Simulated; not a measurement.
System: chalcopyrite CdSnAs2. Method: PBEsol-D3(BJ) (plane waves, PAW).

Settings: plane-wave cutoff 520 eV, 8×8×8 k mesh, Fermi–Dirac smearing 0.01 eV, scalar-relativistic PAW data made under PBE.

Cell (relaxed at this level):

```cif
data_As4Cd2Sn2
_chemical_formula_sum 'Cd2 Sn2 As4'
_space_group_name_H-M_alt 'P 1'
_space_group_IT_number 1
_cell_length_a 7.31153
_cell_length_b 7.31153
_cell_length_c 7.31153
_cell_angle_alpha 131.225
_cell_angle_beta 131.225
_cell_angle_gamma 71.455
loop_
_space_group_symop_operation_xyz
  'x, y, z'
loop_
_atom_site_label
_atom_site_type_symbol
_atom_site_fract_x
_atom_site_fract_y
_atom_site_fract_z
_atom_site_occupancy
Cd1 Cd 0.00000 0.00000 0.00000 1
Cd2 Cd 0.75000 0.25000 0.50000 1
Sn1 Sn 0.50000 0.50000 0.00000 1
Sn2 Sn 0.25000 0.75000 0.50000 1
As1 As 0.87500 0.87458 0.49958 1
As2 As 0.12542 0.62500 0.00042 1
As3 As 0.37500 0.37542 0.50042 1
As4 As 0.62458 0.12500 0.99958 1
```

What does this level give for the bulk modulus B0, band gap, smallest direct gap on the k points sampled and pressure derivative B′ of the bulk modulus?


* **bulk modulus B0**: 60.0 GPa
* **band gap**: 0.08 eV
* **smallest direct gap on the k points sampled**: 0.11 eV
* **pressure derivative B′ of the bulk modulus**: 4.7

Measured, for comparison: band gap 0.26 eV (temperature not stated, not corrected to a static lattice, direct or pseudo-direct at Γ; as tabulated in Ghosh et al. (2024), arXiv:2401.16805).

Note: the relaxation could not lower the start's symmetry, so the cell can be a saddle point above a distorted one; the bulk modulus comes from volumes at which shape and atoms were relaxed.

Spin–orbit coupling is not included; it can close the smallest gap of 0.08 eV.

The computed numbers hold no vibrational or temperature effects.

The program is an electronic-structure code.
